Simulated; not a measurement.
Ladder of methods for the band gap of 1T (CdI2-type) SnSe2

Reference value: 0.98 eV (measured, temperature not stated, not corrected to a static lattice, indirect, sources range from 0.98 to 1.06; as tabulated in Gonzalez and Oleynik (2016), arXiv:1609.04381).

```json
[
 {"level (code)": "LDA+SOC", "value (eV)": "0.33 (indirect)"},
 {"level (code)": "PBE+SOC", "value (eV)": "?"},
 {"level (code)": "PBEsol+SOC", "value (eV)": "0.41 (indirect)"},
 {"level (code)": "r²SCAN+SOC", "value (eV)": "0.77 (indirect)"},
 {"level (code)": "HSE06+SOC", "value (eV)": "1.10 (indirect)"}
]
```

Task: Fill in the missing entries.

Result: 
- PBE+SOC, value (eV): 0.48 (indirect)

Differences against the reference: LDA+SOC -0.65 eV, PBE+SOC -0.50 eV, PBEsol+SOC -0.57 eV, r²SCAN+SOC -0.21 eV, HSE06+SOC +0.12 eV.

Nearest, and too close to rank with a margin of 0.15 eV (twice that across the reference) picked here for doubts on the reference and the settings, and for temperature and zero-point motion: HSE06+SOC (+0.12 eV), r²SCAN+SOC (-0.21 eV). Farthest off: LDA+SOC (-0.65 eV). Within 0.3 eV: r²SCAN+SOC, HSE06+SOC. The lowest first-principles rung that does so: DFT without exact exchange (r²SCAN+SOC).

Semilocal Kohn–Sham gaps run low as a rule, and all computed values are for a static lattice, while measured ones hold electron–phonon shifts unless said otherwise.  Values are at the measured cell (atoms relaxed with PBEsol). Cutoffs and k meshes differ between the levels. The program's density-functional and Hartree–Fock values are scalar-relativistic unless marked +SOC, with PAW data made under PBE.

Differences are worked out from the printed values.
